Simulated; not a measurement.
# Cohesive energy of some III–V compounds

Method: PBEsol (plane waves, PAW). References are measured values corrected to a static lattice.

Values in eV/atom.

```tsv
solid	reference	PBEsol	error (eV/atom)
zinc-blende GaP	3.61	3.89	+0.28
zinc-blende GaAs	3.34	3.56	+0.22
cubic BN	6.76	7.41	+0.65
zinc-blende GaSb	3.03	3.21	+0.18
wurtzite AlN	5.85	6.09	+0.24
zinc-blende BP	5.14	5.73	+0.59
zinc-blende AlP	4.32 (4.20–4.32)	4.43	+0.11
```

Over these 7 solids the mean error is +0.32 eV/atom, the mean absolute error 0.32 eV/atom (median 0.24 eV/atom), and the worst case cubic BN at +0.65 eV/atom; the value is above the reference in 7 of 7 cases.

All these references are brought to a static lattice.

Spin–orbit coupling is left out, also for the solids with elements from indium on (zinc-blende GaSb); its size isn't shown.

Brackets give the range of the sources taken for a reference, where it is wide; it can hold other temperatures.

Differences are worked out from the printed values.

Free atoms are spin-polarised, in the lowest state found; at levels without +SOC their spin–orbit coupling is left out. Each level is taken at its own relaxed cell. The program's density-functional and Hartree–Fock values are scalar-relativistic unless marked +SOC, with PAW data made under PBE.

Not in this set, of the III–V compounds with a reference value in our tables and a result at some level: 2 for sources at odds; 2 for the spin–orbit terms of free Br, In, Sn, Te, I and atoms past barium, a cut that leaves lighter open-shell atoms' terms in the errors; 1 for a reference at room or unstated temperature. These can be a level's best or worst cases. At least 1 more with a reference value is held back for tests. Solids without a released value at any level aren't counted. Layered and molecular crystals are counted apart.

References as tabulated in Mejia-Rodriguez and Trickey (2018), arXiv:1807.09216; Paulus et al. (1996), arXiv:cond-mat/9605064. Worked out here from the CRC Handbook's enthalpies at 298 K, with a Debye model for the thermal and zero-point parts: AlN.
